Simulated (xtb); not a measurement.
xtb input (GFN2-xTB):

```bash
xtb mol.xyz --gfn 2 --sp --chrg 0 --uhf 0
```
mol.xyz:
```
3

C      0.00728032     0.00031015     0.17491065
H     -0.01040746     0.86106198    -0.52673636
H     -0.03327446    -0.86292291    -0.52272756
```

Output:

```
           -------------------------------------------------
          |                Calculation Setup                |
           -------------------------------------------------

           -------------------------------------------------
          |                 G F N 2 - x T B                 |
           -------------------------------------------------

        Reference                      10.1021/acs.jctc.8b01176
      * Hamiltonian:
        H0-scaling (s, p, d)           1.850000    2.230000    2.230000
        zeta-weighting                 0.500000
      * Dispersion:
        s8                             2.700000
        a1                             0.520000
        a2                             5.000000
        s9                             5.000000
      * Repulsion:
        kExp                           1.500000    1.000000
        rExp                           1.000000
      * Coulomb:
        alpha                          2.000000
        third order                    shell-resolved
        anisotropic                    true
        a3                             3.000000
        a5                             4.000000
        cn-shift                       1.200000
        cn-exp                         4.000000
        max-rad                        5.000000

          ...................................................
          :                      SETUP                      :
          :.................................................:
          :  # basis functions                   6          :
          :  # atomic orbitals                   6          :
          :  # shells                            4          :
          :  # electrons                         6          :
          :  max. iterations                   250          :
          :  Hamiltonian                  GFN2-xTB          :
          :  restarted?                      false          :
          :  GBSA solvation                  false          :
          :  PC potential                    false          :
          :  electronic temp.          300.0000000     K    :
          :  accuracy                    1.0000000          :
          :  -> integral cutoff          0.2500000E+02      :
          :  -> integral neglect         0.1000000E-07      :
          :  -> SCF convergence          0.1000000E-05 Eh   :
          :  -> wf. convergence          0.1000000E-03 e    :
          :  Broyden damping             0.4000000          :
          :  net charge                          0          :
          :  unpaired electrons                  0          :
          ...................................................

 iter      E             dE          RMSdq      gap      omega  full diag
   1     -2.9828946 -0.298289E+01  0.131E+01    1.24       0.0  T
   2     -2.9933365 -0.104419E-01  0.791E+00    1.12       1.0  T
   3     -2.9943589 -0.102240E-02  0.115E+00    0.95       1.0  T
   4     -2.9952844 -0.925473E-03  0.640E-01    1.10       1.0  T
   5     -2.9954237 -0.139319E-03  0.546E-01    1.10       1.0  T
   6     -2.9957315 -0.307761E-03  0.292E-02    1.08       2.0  T
   7     -2.9957318 -0.364618E-06  0.157E-02    1.07       3.7  T
   8     -2.9957322 -0.324989E-06  0.560E-04    1.08     103.0  T
   9     -2.9957322 -0.306938E-09  0.220E-05    1.08    2619.8  T

   *** convergence criteria satisfied after 9 iterations ***

         #    Occupation            Energy/Eh            Energy/eV
      -------------------------------------------------------------
         1        2.0000           -0.6049359             -16.4611
         2        2.0000           -0.4793822             -13.0447
         3        2.0000           -0.4091192             -11.1327 (HOMO)
         4                         -0.3695968             -10.0572 (LUMO)
         5                          0.1336761               3.6375
         6                          0.1402150               3.8154
      -------------------------------------------------------------
                  HL-Gap            0.0395224 Eh            1.0755 eV
             Fermi-level           -0.3893580 Eh          -10.5950 eV

 SCC (total)                   0 d,  0 h,  0 min,  0.002 sec
 SCC setup                      ...        0 min,  0.000 sec (  5.053%)
 Dispersion                     ...        0 min,  0.000 sec (  1.473%)
 classical contributions        ...        0 min,  0.000 sec (  0.923%)
 integral evaluation            ...        0 min,  0.000 sec (  5.806%)
 iterations                     ...        0 min,  0.001 sec ( 61.256%)
 molecular gradient             ...        0 min,  0.000 sec ( 13.288%)
 printout                       ...        0 min,  0.000 sec ( 11.429%)

         :::::::::::::::::::::::::::::::::::::::::::::::::::::
         ::                     SUMMARY                     ::
         :::::::::::::::::::::::::::::::::::::::::::::::::::::
         :: total energy              -2.966981224443 Eh    ::
         :: gradient norm              0.014852041284 Eh/a0 ::
         :: HOMO-LUMO gap              1.075458160858 eV    ::
         ::.................................................::
         :: SCC energy                -2.995732159215 Eh    ::
         :: -> isotropic ES           -0.006987532463 Eh    ::
         :: -> anisotropic ES         -0.001031238369 Eh    ::
         :: -> anisotropic XC          0.011161178344 Eh    ::
         :: -> dispersion             -0.000265149962 Eh    ::
         :: repulsion energy           0.028750934772 Eh    ::
         :: add. restraining           0.000000000000 Eh    ::
         :: total charge               0.000000000000 e     ::
         :::::::::::::::::::::::::::::::::::::::::::::::::::::

           -------------------------------------------------
          |                Property Printout                |
           -------------------------------------------------

    * Orbital Energies and Occupations

         #    Occupation            Energy/Eh            Energy/eV
      -------------------------------------------------------------
         1        2.0000           -0.6049359             -16.4611
         2        2.0000           -0.4793822             -13.0447
         3        2.0000           -0.4091192             -11.1327 (HOMO)
         4                         -0.3695968             -10.0572 (LUMO)
         5                          0.1336761               3.6375
         6                          0.1402150               3.8154
      -------------------------------------------------------------
                  HL-Gap            0.0395224 Eh            1.0755 eV
             Fermi-level           -0.3893580 Eh          -10.5950 eV

     #   Z          covCN         q      C6AA      α(0)
     1   6 C        1.843    -0.145    35.262     9.593
     2   1 H        0.922     0.072     2.059     2.244
     3   1 H        0.922     0.072     2.059     2.244

 Mol. C6AA /au·bohr⁶  :         77.564393
 Mol. C8AA /au·bohr⁸  :       1756.363731
 Mol. α(0) /au        :         14.081345

Wiberg/Mayer (AO) data.
largest (>0.10) Wiberg bond orders for each atom

 ---------------------------------------------------------------------------
     #   Z sym  total        # sym  WBO       # sym  WBO       # sym  WBO
 ---------------------------------------------------------------------------
     1   6 C    1.989 --     2 H    0.994     3 H    0.994
     2   1 H    0.995 --     1 C    0.994
     3   1 H    0.995 --     1 C    0.994
 ---------------------------------------------------------------------------

Topologies differ in total number of bonds
Writing topology from bond orders to xtbtopo.mol

molecular dipole:
                 x           y           z       tot (Debye)
Note: The following floating-point exceptions are signalling: IEEE_DENORMAL
normal termination of xtb
 q only:       -0.008      -0.000      -0.192
   full:       -0.029      -0.001      -0.708       1.800
molecular quadrupole (traceless):
                xx          xy          yy          xz          yz          zz
 q only:       -0.255       0.008       0.321       0.008      -0.001      -0.066
  q+dip:       -0.676       0.020       0.822       0.022      -0.003      -0.147
   full:        0.885      -0.008       0.271      -0.085      -0.002      -1.155

           -------------------------------------------------
          | TOTAL ENERGY               -2.966981224443 Eh   |
          | GRADIENT NORM               0.014852041284 Eh/α |
          | HOMO-LUMO GAP               1.075458160858 eV   |
           -------------------------------------------------

------------------------------------------------------------------------
------------------------------------------------------------------------
 total:
 SCF:
```
